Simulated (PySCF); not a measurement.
**fluoroacetonitrile (C₂H₂FN): NMR shifts, electronic excitations and K edges in gas and solvents**

Aim: compute the NMR shifts, electronic excitations and K edges of fluoroacetonitrile (C₂H₂FN) (`N#CCF`), and see what a dielectric continuum does where one was used.

Computed with PySCF 2.14.0, with density-fitted response routines of our own, on a single molecule, in the gas phase or a continuum. Atoms are numbered from 0 throughout.

**What was measured.**

University of Colorado NMR facility, 19F NMR Reference Standards reports: 19F shift of F3 against CFCl3 (phase not stated) -251 ppm.

How close the calculation comes is told below.

### Step 1. The molecule as given

6 atoms, charge 0, multiplicity 1; geometry from: GFN2-xTB.

Bonds of the start (Å): N0–C1 1.14, C1–C2 1.45, C2–F3 1.37, C2–H4 1.10, C2–H5 1.10.

### Step 2. Relaxing the molecule at PBE0-D3(BJ)/def2-SVP

Job settings and geometry (Å):

```
{"job": {"xc": "PBE0", "basis": "def2-SVP", "d3": "d3bj", "grid": 1, "kind": "geom"}, "charge": 0, "multiplicity": 1}
N      2.124712     0.051008    -0.044270
C      0.984896     0.001617    -0.022766
C     -0.463607    -0.066023     0.004504
F     -1.018071     1.185766     0.031406
H     -0.794813    -0.596479     0.906671
H     -0.829995    -0.573898    -0.897120
```

Log:

```text
step   0  E = -231.54310509  max force = 0.038438
step   1  E = -231.54416246  max force = 0.001930
step   2  E = -231.54417535  max force = 0.000812
step   3  E = -231.54417863  max force = 0.000184
optimisation converged
```

It took 4.7 s on 1 thread, shared host.

The steps of the relaxation:

| step | energy from step 0 (eV) | largest force component (eV/Å) |
| --- | --- | --- |
| 0 | 0.0000 | 1.9766 |
| 1 | -0.0288 | 0.0992 |
| 2 | -0.0291 | 0.0418 |
| 3 | -0.0292 | 0.0095 |

Close pairs (by a distance rule), those that changed most:

| bond | before (Å) | after (Å) | change (Å) |
| --- | --- | --- | --- |
| C1–C2 | 1.450 | 1.466 | +0.016 |
| N0–C1 | 1.141 | 1.156 | +0.015 |
| C2–F3 | 1.369 | 1.359 | -0.011 |
| C2–H4 | 1.098 | 1.103 | +0.005 |
| C2–H5 | 1.098 | 1.103 | +0.005 |

The next job starts from the end point, and lists it.

| at the end point | value |
| --- | --- |
| point group (found at 0.08 Å tolerance) | Cs |
| rotational constants (GHz, main isotopes) | 36.865, 4.802, 4.367 |
| dipole moment (D) | 3.15 |

### Step 3. Nuclear shieldings: PBE0/pcSseg-1 in acetonitrile

Job settings and geometry (Å):

```
{"job": {"kind": "nmr", "xc": "PBE0", "basis": "pcSseg-1", "solvent": "acetonitrile", "pop": true}, "charge": 0, "multiplicity": 1}
N      2.221815     0.010068    -0.023790
C      1.066601    -0.023458    -0.004277
C     -0.398767    -0.061315     0.019366
F     -0.921039     1.192996     0.025727
H     -0.725729    -0.606929     0.920671
H     -0.754348    -0.609770    -0.869229
```

Level: GIAO PBE0/pcSseg-1 NMR shielding, non-relativistic, IEF-PCM acetonitrile.

Log:

```text
coarse grid: 5560 points
cycle   1  E = -231.6249493969  dE =  4.338e-01  |g| = 5.431e-01  |ddm| = 2.177e+00
cycle   2  E = -231.4916753783  dE =  1.333e-01  |g| = 9.875e-01  |ddm| = 9.035e-01
cycle   3  E = -231.6773749707  dE = -1.857e-01  |g| = 1.316e-01  |ddm| = 6.057e-01
cycle   4  E = -231.6803345746  dE = -2.960e-03  |g| = 4.600e-02  |ddm| = 9.264e-02
cycle   5  E = -231.6807168210  dE = -3.822e-04  |g| = 6.204e-03  |ddm| = 2.826e-02
cycle   6  E = -231.6807241082  dE = -7.287e-06  |g| = 1.589e-03  |ddm| = 5.613e-03
final grid: 55760 points
cycle   7  E = -231.7085223883  dE = -1.422e-05  |g| = 5.098e-03  |ddm| = 1.387e-02
cycle   8  E = -231.7085214955  dE =  8.928e-07  |g| = 5.839e-03  |ddm| = 6.359e-03
cycle   9  E = -231.7085280868  dE = -6.591e-06  |g| = 9.064e-04  |ddm| = 3.106e-03
cycle  10  E = -231.7085282048  dE = -1.180e-07  |g| = 2.551e-04  |ddm| = 6.126e-04
cycle  11  E = -231.7085282158  dE = -1.093e-08  |g| = 1.164e-04  |ddm| = 1.989e-04
cycle  12  E = -231.7085282185  dE = -2.680e-09  |g| = 1.883e-05  |ddm| = 7.083e-05
cycle  13  E = -231.7085282185  dE = -7.640e-11  |g| = 2.944e-06  |ddm| = 1.759e-05
converged SCF energy = -231.7085282185

GIAO shielding tensors (ppm)
atom      isotropic    diamagn.    paramagn.     s11        s22        s33       span
  0 N      -35.308     339.936    -375.244   -202.579   -177.560    274.215    476.794
  1 C       59.497     261.635    -202.138    -59.010    -55.692    293.192    352.202
  2 C      115.784     241.042    -125.258     85.154     91.465    170.734     85.580
  3 F      446.683     470.286     -23.603    418.948    425.008    496.093     77.145
  4 H       25.901      25.802       0.099     22.129     25.558     30.015      7.886
  5 H       25.901      25.836       0.065     22.129     25.559     30.014      7.885
```

Wall time 3.8 s (1 thread, shared host).

The references, computed at this level on geometries of the same kind, shield at (ppm): 1H TMS 31.24, 13C TMS 185.5, 19F CFCl3 180.5, 15N NH3 268.5. Their shielding less the atom's gives the shift. The references are single molecules in the same continuum, so shifts against H2O, NH3, PH3, H3PO4 or CFCl3 are not on the usual liquid scales and can be off by tens of ppm. Atoms listed in one row are averaged.

| atoms | environment | σ (ppm) | δ (ppm) | measured |
| --- | --- | --- | --- | --- |
| C1 | nitrile carbon | 59.5 | 126.0 | – |
| C2 | sp3 CH2 bonded to F, α to a nitrile | 115.8 | 69.7 | – |
| H4, H5 | hydrogen on an sp3 CH2 bonded to F, α to a nitrile | 25.90 | 5.34 | – |
| N0 | nitrile nitrogen | -35.3 | 303.8 | – |
| F3 | fluorine on an sp3 carbon | 446.7 | -266.2 | -251.0 |

Sources of the measured values: University of Colorado NMR facility, 19F NMR Reference Standards, against CFCl3.

Charges from the same density, by scheme (e):

| atoms | Mulliken | IAO | Hirshfeld | ESP fit |
| --- | --- | --- | --- | --- |
| N0 | -0.31 | -0.27 | -0.25 | -0.52 |
| C1 | 0.04 | 0.16 | 0.10 | 0.41 |
| C2 | 0.23 | 0.01 | 0.07 | 0.01 |
| F3 | -0.32 | -0.30 | -0.11 | -0.20 |

Mayer bond orders: N0–C1 3.04, C1–C2 0.98, C2–F3 0.91.

### Step 4. Shielding tensors: PBE0/pcSseg-1 in chloroform

Job settings and geometry (Å):

```
{"job": {"kind": "nmr", "xc": "PBE0", "basis": "pcSseg-1", "solvent": "chloroform", "pop": false}, "charge": 0, "multiplicity": 1}
N      2.221815     0.010068    -0.023790
C      1.066601    -0.023458    -0.004277
C     -0.398767    -0.061315     0.019366
F     -0.921039     1.192996     0.025727
H     -0.725729    -0.606929     0.920671
H     -0.754348    -0.609770    -0.869229
```

Method: GIAO PBE0/pcSseg-1 NMR shielding, non-relativistic, IEF-PCM chloroform.

Log:

```text
coarse grid: 5560 points
cycle   1  E = -231.6194307558  dE =  4.393e-01  |g| = 5.513e-01  |ddm| = 2.177e+00
cycle   2  E = -231.4699221891  dE =  1.495e-01  |g| = 1.030e+00  |ddm| = 9.427e-01
cycle   3  E = -231.6741213063  dE = -2.042e-01  |g| = 1.386e-01  |ddm| = 6.404e-01
cycle   4  E = -231.6773755036  dE = -3.254e-03  |g| = 4.841e-02  |ddm| = 9.712e-02
cycle   5  E = -231.6778018455  dE = -4.263e-04  |g| = 6.405e-03  |ddm| = 3.054e-02
cycle   6  E = -231.6778097402  dE = -7.895e-06  |g| = 1.645e-03  |ddm| = 5.712e-03
final grid: 55760 points
cycle   7  E = -231.7056167115  dE = -1.417e-05  |g| = 5.097e-03  |ddm| = 1.396e-02
cycle   8  E = -231.7056155863  dE =  1.125e-06  |g| = 5.921e-03  |ddm| = 6.356e-03
cycle   9  E = -231.7056223698  dE = -6.784e-06  |g| = 1.059e-03  |ddm| = 3.197e-03
cycle  10  E = -231.7056225416  dE = -1.718e-07  |g| = 3.343e-04  |ddm| = 7.439e-04
cycle  11  E = -231.7056225634  dE = -2.175e-08  |g| = 1.032e-04  |ddm| = 2.351e-04
cycle  12  E = -231.7056225653  dE = -1.930e-09  |g| = 1.816e-05  |ddm| = 6.245e-05
cycle  13  E = -231.7056225654  dE = -6.975e-11  |g| = 3.059e-06  |ddm| = 1.731e-05
converged SCF energy = -231.7056225654

GIAO shielding tensors (ppm)
atom      isotropic    diamagn.    paramagn.     s11        s22        s33       span
  0 N      -41.257     339.296    -380.553   -211.064   -186.171    273.463    484.527
  1 C       60.962     261.730    -200.768    -56.490    -54.192    293.568    350.058
  2 C      116.223     240.898    -124.675     86.036     91.735    170.897     84.860
  3 F      443.967     470.106     -26.139    417.667    422.374    491.859     74.193
  4 H       26.046      25.978       0.068     22.262     25.739     30.138      7.876
  5 H       26.046      26.012       0.034     22.262     25.739     30.136      7.875
```

Wall time 2.6 s (1 thread, shared host).

This run: δ C1 124.2, C2 68.9, N0 309.1, F3 -264.3, H4 5.20 ppm (means over like atoms).

### Step 5. NMR shieldings: PBE0/pcSseg-1 in tetrahydrofuran

Job settings and geometry (Å):

```
{"job": {"kind": "nmr", "xc": "PBE0", "basis": "pcSseg-1", "solvent": "tetrahydrofuran", "pop": false}, "charge": 0, "multiplicity": 1}
N      2.221815     0.010068    -0.023790
C      1.066601    -0.023458    -0.004277
C     -0.398767    -0.061315     0.019366
F     -0.921039     1.192996     0.025727
H     -0.725729    -0.606929     0.920671
H     -0.754348    -0.609770    -0.869229
```

Method: GIAO PBE0/pcSseg-1 NMR shielding, non-relativistic, IEF-PCM tetrahydrofuran.

Log:

```text
coarse grid: 5560 points
cycle   1  E = -231.6216577380  dE =  4.370e-01  |g| = 5.480e-01  |ddm| = 2.177e+00
cycle   2  E = -231.4788862479  dE =  1.428e-01  |g| = 1.013e+00  |ddm| = 9.262e-01
cycle   3  E = -231.6754105424  dE = -1.965e-01  |g| = 1.357e-01  |ddm| = 6.260e-01
cycle   4  E = -231.6785416846  dE = -3.131e-03  |g| = 4.743e-02  |ddm| = 9.523e-02
cycle   5  E = -231.6789496744  dE = -4.080e-04  |g| = 6.322e-03  |ddm| = 2.959e-02
cycle   6  E = -231.6789573164  dE = -7.642e-06  |g| = 1.622e-03  |ddm| = 5.651e-03
final grid: 55760 points
cycle   7  E = -231.7067607893  dE = -1.419e-05  |g| = 5.098e-03  |ddm| = 1.393e-02
cycle   8  E = -231.7067597493  dE =  1.040e-06  |g| = 5.892e-03  |ddm| = 6.356e-03
cycle   9  E = -231.7067664653  dE = -6.716e-06  |g| = 1.005e-03  |ddm| = 3.163e-03
cycle  10  E = -231.7067666162  dE = -1.509e-07  |g| = 3.112e-04  |ddm| = 6.995e-04
cycle  11  E = -231.7067666346  dE = -1.839e-08  |g| = 1.065e-04  |ddm| = 2.244e-04
cycle  12  E = -231.7067666367  dE = -2.115e-09  |g| = 1.828e-05  |ddm| = 6.449e-05
cycle  13  E = -231.7067666368  dE = -7.117e-11  |g| = 3.013e-06  |ddm| = 1.734e-05
converged SCF energy = -231.7067666368

GIAO shielding tensors (ppm)
atom      isotropic    diamagn.    paramagn.     s11        s22        s33       span
  0 N      -38.904     339.547    -378.452   -207.712   -182.768    273.766    481.478
  1 C       60.387     261.694    -201.307    -57.481    -54.783    293.425    350.906
  2 C      116.055     240.954    -124.899     85.696     91.631    170.839     85.144
  3 F      445.051     470.176     -25.125    418.185    423.425    493.543     75.358
  4 H       25.989      25.909       0.080     22.210     25.668     30.090      7.880
  5 H       25.989      25.942       0.046     22.209     25.669     30.088      7.879
```

Run time: 2.6 s. Hardware: 1 thread, shared host.

Key values: δ C1 124.9, C2 69.2, N0 307.0, F3 -265.1, H4 5.26 ppm (means over like atoms).

### Step 6. NMR shieldings: WP04/pcSseg-1 in chloroform

Job settings and geometry (Å):

```
{"job": {"kind": "nmr", "xc": "WP04", "basis": "pcSseg-1", "solvent": "chloroform", "pop": false}, "charge": 0, "multiplicity": 1}
N      2.221815     0.010068    -0.023790
C      1.066601    -0.023458    -0.004277
C     -0.398767    -0.061315     0.019366
F     -0.921039     1.192996     0.025727
H     -0.725729    -0.606929     0.920671
H     -0.754348    -0.609770    -0.869229
```

With the program's defaults for keys left out, this is: GIAO WP04/pcSseg-1 NMR shielding, non-relativistic, IEF-PCM chloroform.

Log:

```text
coarse grid: 5560 points
cycle   1  E = -236.5129854156  dE =  4.411e-01  |g| = 8.545e-01  |ddm| = 2.227e+00
cycle   2  E = -236.0928903261  dE =  4.201e-01  |g| = 1.669e+00  |ddm| = 1.487e+00
cycle   3  E = -236.6116178077  dE = -5.187e-01  |g| = 3.267e-01  |ddm| = 1.127e+00
cycle   4  E = -236.6333405929  dE = -2.172e-02  |g| = 8.380e-02  |ddm| = 2.084e-01
cycle   5  E = -236.6345074034  dE = -1.167e-03  |g| = 2.123e-02  |ddm| = 6.070e-02
cycle   6  E = -236.6346060998  dE = -9.870e-05  |g| = 2.140e-03  |ddm| = 1.605e-02
cycle   7  E = -236.6346068520  dE = -7.522e-07  |g| = 5.331e-04  |ddm| = 1.297e-03
final grid: 55760 points
cycle   8  E = -236.6744863946  dE = -1.938e-05  |g| = 5.751e-03  |ddm| = 1.558e-02
cycle   9  E = -236.6744804355  dE =  5.959e-06  |g| = 8.406e-03  |ddm| = 7.363e-03
cycle  10  E = -236.6744926715  dE = -1.224e-05  |g| = 1.592e-03  |ddm| = 4.288e-03
cycle  11  E = -236.6744931022  dE = -4.307e-07  |g| = 5.969e-04  |ddm| = 1.147e-03
cycle  12  E = -236.6744931756  dE = -7.344e-08  |g| = 8.087e-05  |ddm| = 3.484e-04
cycle  13  E = -236.6744931767  dE = -1.053e-09  |g| = 2.574e-05  |ddm| = 6.086e-05
cycle  14  E = -236.6744931768  dE = -1.462e-10  |g| = 4.640e-06  |ddm| = 2.154e-05
converged SCF energy = -236.6744931768

GIAO shielding tensors (ppm)
atom      isotropic    diamagn.    paramagn.     s11        s22        s33       span
  0 N      -43.573     339.296    -382.869   -216.303   -193.320    278.905    495.208
  1 C       53.962     263.372    -209.410    -66.300    -63.865    292.050    358.350
  2 C      101.516     241.891    -140.375     71.614     77.745    155.190     83.576
  3 F      425.937     473.382     -47.445    395.960    418.784    463.067     67.107
  4 H       26.431      26.407       0.024     22.862     26.170     30.262      7.399
  5 H       26.431      26.453      -0.022     22.862     26.170     30.260      7.399
```

It took 2.7 s on 1 thread, shared host.

Key values: δ C1 119.2, C2 71.6, N0 293.2, F3 -246.0, H4 5.12 ppm (means over like atoms).

### Step 7. Nuclear shieldings: wB97X-D/pcSseg-1 in chloroform

Job settings and geometry (Å):

```
{"job": {"kind": "nmr", "xc": "wB97X-D", "basis": "pcSseg-1", "solvent": "chloroform", "pop": false}, "charge": 0, "multiplicity": 1}
N      2.221815     0.010068    -0.023790
C      1.066601    -0.023458    -0.004277
C     -0.398767    -0.061315     0.019366
F     -0.921039     1.192996     0.025727
H     -0.725729    -0.606929     0.920671
H     -0.754348    -0.609770    -0.869229
```

Method: GIAO wB97X-D/pcSseg-1 NMR shielding, non-relativistic, IEF-PCM chloroform.

Log:

```text
coarse grid: 5560 points
cycle   1  E = -231.7573892995  dE =  4.781e-01  |g| = 6.715e-01  |ddm| = 2.142e+00
cycle   2  E = -231.6835122509  dE =  7.388e-02  |g| = 9.498e-01  |ddm| = 9.151e-01
cycle   3  E = -231.8506492729  dE = -1.671e-01  |g| = 7.578e-02  |ddm| = 5.071e-01
cycle   4  E = -231.8514248125  dE = -7.755e-04  |g| = 4.600e-02  |ddm| = 6.406e-02
cycle   5  E = -231.8518064477  dE = -3.816e-04  |g| = 7.245e-03  |ddm| = 2.838e-02
cycle   6  E = -231.8518164986  dE = -1.005e-05  |g| = 1.970e-03  |ddm| = 7.442e-03
cycle   7  E = -231.8518175253  dE = -1.027e-06  |g| = 2.991e-04  |ddm| = 2.562e-03
final grid: 55760 points
cycle   8  E = -231.8820861851  dE = -6.426e-05  |g| = 6.443e-03  |ddm| = 2.496e-02
cycle   9  E = -231.8820828770  dE =  3.308e-06  |g| = 7.819e-03  |ddm| = 7.704e-03
cycle  10  E = -231.8820928258  dE = -9.949e-06  |g| = 8.826e-04  |ddm| = 3.985e-03
cycle  11  E = -231.8820929469  dE = -1.211e-07  |g| = 4.258e-04  |ddm| = 7.011e-04
cycle  12  E = -231.8820929821  dE = -3.522e-08  |g| = 2.915e-05  |ddm| = 3.101e-04
cycle  13  E = -231.8820929824  dE = -3.209e-10  |g| = 9.044e-06  |ddm| = 5.969e-05
converged SCF energy = -231.8820929824

GIAO shielding tensors (ppm)
atom      isotropic    diamagn.    paramagn.     s11        s22        s33       span
  0 N      -40.226     339.711    -379.937   -210.507   -185.911    275.739    486.246
  1 C       60.225     262.296    -202.071    -58.211    -55.750    294.637    352.848
  2 C      115.967     240.820    -124.853     85.602     91.687    170.612     85.010
  3 F      444.911     470.507     -25.596    419.355    422.969    492.409     73.054
  4 H       26.196      26.153       0.044     22.422     25.886     30.280      7.858
  5 H       26.196      26.186       0.009     22.422     25.886     30.279      7.857
```

It took 3.3 s on 1 thread, shared host.

This run: δ C1 125.1, C2 69.3, N0 306.4, F3 -255.4, H4 5.17 ppm (means over like atoms).

### Step 8. TDDFT and polarisability: PBE0/def2-SVPD

Job settings and geometry (Å):

```
{"job": {"kind": "uv", "xc": "PBE0", "basis": "def2-SVPD", "dynamic": true, "nstates": 6, "ntriplets": 0}, "charge": 0, "multiplicity": 1}
N      2.221815     0.010068    -0.023790
C      1.066601    -0.023458    -0.004277
C     -0.398767    -0.061315     0.019366
F     -0.921039     1.192996     0.025727
H     -0.725729    -0.606929     0.920671
H     -0.754348    -0.609770    -0.869229
```

Method: TDDFT PBE0/def2-SVPD, vertical, gas phase, core orbitals frozen in the response.

Log:

```text
coarse grid: 5560 points
cycle   1  E = -231.4674306051  dE =  4.277e-01  |g| = 5.400e-01  |ddm| = 2.961e+00
cycle   2  E = -231.2637498187  dE =  2.037e-01  |g| = 1.122e+00  |ddm| = 1.470e+00
cycle   3  E = -231.5259671946  dE = -2.622e-01  |g| = 1.434e-01  |ddm| = 1.067e+00
cycle   4  E = -231.5294503728  dE = -3.483e-03  |g| = 5.402e-02  |ddm| = 1.527e-01
cycle   5  E = -231.5300088639  dE = -5.585e-04  |g| = 7.588e-03  |ddm| = 5.237e-02
cycle   6  E = -231.5300201239  dE = -1.126e-05  |g| = 2.080e-03  |ddm| = 9.742e-03
cycle   7  E = -231.5300211446  dE = -1.021e-06  |g| = 2.643e-04  |ddm| = 2.688e-03
final grid: 55760 points
cycle   8  E = -231.5578865857  dE = -1.099e-05  |g| = 4.417e-03  |ddm| = 3.001e-02
cycle   9  E = -231.5578852386  dE =  1.347e-06  |g| = 5.464e-03  |ddm| = 1.009e-02
cycle  10  E = -231.5578908351  dE = -5.597e-06  |g| = 8.410e-04  |ddm| = 4.924e-03
cycle  11  E = -231.5578909614  dE = -1.263e-07  |g| = 2.868e-04  |ddm| = 8.612e-04
cycle  12  E = -231.5578909776  dE = -1.615e-08  |g| = 1.017e-04  |ddm| = 3.238e-04
cycle  13  E = -231.5578909796  dE = -2.047e-09  |g| = 1.535e-05  |ddm| = 9.145e-05
cycle  14  E = -231.5578909797  dE = -5.792e-11  |g| = 3.285e-06  |ddm| = 2.366e-05
converged SCF energy = -231.5578909797

Static polarisability (au): isotropic 29.518, principal 23.933 25.355 39.265

Singlet excitations
state   eV       nm        f      main configurations
  1   7.0937    174.8   0.00040   H->L 0.93
  2   7.9002    156.9   0.00473   H-1->L 0.56, H->L+1 0.39
  3   8.3058    149.3   0.00032   H-1->L+1 0.95
  4   8.4009    147.6   0.01033   H-2->L 0.97
  5   8.9650    138.3   0.00002   H->L+2 0.72, H-3->L 0.24
  6   9.1154    136.0   0.00117   H-3->L 0.71, H->L+2 0.25
```

Wall time 5 s (1 thread, shared host).

Frontier orbitals and where they lie:

| orbital | eV | atoms |
| --- | --- | --- |
| HOMO−3 | -11.58 | F3 52 %, C2 15 %, C1 12 % |
| HOMO−2 | -10.79 | N0 70 %, C1 16 %, F3 8 % |
| HOMO−1 | -10.41 | N0 50 %, C1 41 % |
| HOMO | -9.94 | N0 42 %, C1 30 %, C2 11 % |
| LUMO | -0.64 | N0 30 %, C1 27 %, C2 20 % |
| LUMO+1 | 0.33 | N0 37 %, C1 32 %, C2 15 % |
| LUMO+2 | 0.43 | C2 30 %, C1 30 %, H4 15 % |

With each of the 6 states as a Gaussian band of 0.4 eV half-width at 1/e, the curve within the window shown has maxima at 149 nm (ε 480) L/(mol cm). Beyond the last state computed it falls off for lack of states. The curve at chosen wavelengths:

```tsv
nm	ε (L/mol/cm)
132	28
134	44
137	73
139	109
141	176
144	327
146	422
149	480
151	458
153	408
156	320
158	263
160	207
163	131
165	90
167	60
170	34
172	25
174	21
177	17
179	15
182	10
184	8
186	5
189	3
191	2
```

Ground-state properties from the same run:

| property | computed |
| --- | --- |
| dipole moment (D) | 3.27 |
| polarisability (Å³) | 4.37 |
| HOMO–LUMO gap (eV) | 9.30 |
| −ε(HOMO) (eV) | 9.94 |
| C6 with itself (au) | 413 |

### Step 9. Ultraviolet spectrum: PBE0/def2-SVPD in acetonitrile

Job settings and geometry (Å):

```
{"job": {"kind": "uv", "xc": "PBE0", "basis": "def2-SVPD", "solvent": "acetonitrile", "nstates": 6, "ntriplets": 0}, "charge": 0, "multiplicity": 1}
N      2.221815     0.010068    -0.023790
C      1.066601    -0.023458    -0.004277
C     -0.398767    -0.061315     0.019366
F     -0.921039     1.192996     0.025727
H     -0.725729    -0.606929     0.920671
H     -0.754348    -0.609770    -0.869229
```

Method: TDDFT PBE0/def2-SVPD, vertical, IEF-PCM acetonitrile (non-equilibrium linear response), core orbitals frozen in the response.

Log:

```text
coarse grid: 5560 points
cycle   1  E = -231.4891734876  dE =  4.062e-01  |g| = 5.039e-01  |ddm| = 2.959e+00
cycle   2  E = -231.3600999627  dE =  1.291e-01  |g| = 9.404e-01  |ddm| = 1.312e+00
cycle   3  E = -231.5377993394  dE = -1.777e-01  |g| = 1.172e-01  |ddm| = 8.871e-01
cycle   4  E = -231.5402177955  dE = -2.418e-03  |g| = 4.375e-02  |ddm| = 1.328e-01
cycle   5  E = -231.5405747471  dE = -3.570e-04  |g| = 6.937e-03  |ddm| = 4.148e-02
cycle   6  E = -231.5405839208  dE = -9.174e-06  |g| = 1.781e-03  |ddm| = 8.370e-03
final grid: 55760 points
cycle   7  E = -231.5684135848  dE = -1.147e-05  |g| = 5.218e-03  |ddm| = 3.027e-02
cycle   8  E = -231.5684127134  dE =  8.714e-07  |g| = 5.873e-03  |ddm| = 1.204e-02
cycle   9  E = -231.5684197718  dE = -7.058e-06  |g| = 1.110e-03  |ddm| = 5.795e-03
cycle  10  E = -231.5684199872  dE = -2.154e-07  |g| = 2.867e-04  |ddm| = 1.122e-03
cycle  11  E = -231.5684200037  dE = -1.649e-08  |g| = 8.538e-05  |ddm| = 3.144e-04
cycle  12  E = -231.5684200050  dE = -1.370e-09  |g| = 1.842e-05  |ddm| = 7.640e-05
cycle  13  E = -231.5684200051  dE = -7.878e-11  |g| = 3.342e-06  |ddm| = 3.222e-05
converged SCF energy = -231.5684200051

Static polarisability (au): isotropic 36.775, principal 29.809 31.150 49.366

Singlet excitations
state   eV       nm        f      main configurations
  1   7.1394    173.7   0.00050   H->L 0.93
  2   8.0075    154.8   0.00387   H-1->L 0.54, H->L+1 0.41
  3   8.4330    147.0   0.00037   H-1->L+1 0.94
  4   8.5975    144.2   0.01026   H-2->L 0.98
  5   8.9095    139.2   0.00013   H-3->L 0.88
  6   9.3167    133.1   0.00618   H->L+2 0.92
```

Wall time 4.1 s (1 thread, shared host).

In short: HOMO -9.83 eV, LUMO -0.50 eV; lowest singlet 7.14 eV.

[end of part 1 of 2]
